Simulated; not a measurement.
According to the unnamed program at the LDA level (PAW), SnS in the orthorhombic phase (Pnma; Sn on 4c, S on 4c) relaxes to a = 10.987 Å, b = 3.952 Å, c = 4.187 Å. Against the elements it lies at -0.50 eV/atom, with no fitted shifts.

It is gapped at this level: 0.51 eV (indirect). Electrons at the band edge weigh 0.072, 0.17, 3.1 mₑ (principal values). The hole mass is 0.13, 0.13, 1.6 mₑ (principal values).

The bulk modulus is 42.4 GPa. The elastic constants imply a Debye temperature near 258 K. Without the LO–TO term the highest mode at Γ lies at 34.3 meV.

Measured, for comparison: gap (eV) 1.08 [compiled measured gap; temperature not stated; as given in Manish Kothakonda, Aaron D. Kaplan, Eric B. Isaacs et al., ACS Materials Au (2022), arXiv:2208.02841] against 0.51 (no spin–orbit coupling). The calculation is for a static lattice.

The cell was relaxed with LDA under the symmetry of its start. A crystal of weakly bound layers computed without a dispersion correction: the cell and the soft elastic constants depend strongly on that. The references are the lowest solids computed at this level, not always the standard phases. Spin–orbit coupling is left out wherever it is not named.

Potentials: the earlier of the program's two PAW sets. The files were generated under PBE; for other functionals the program regenerates the frozen cores, and for LDA and PBEsol the local potential too.
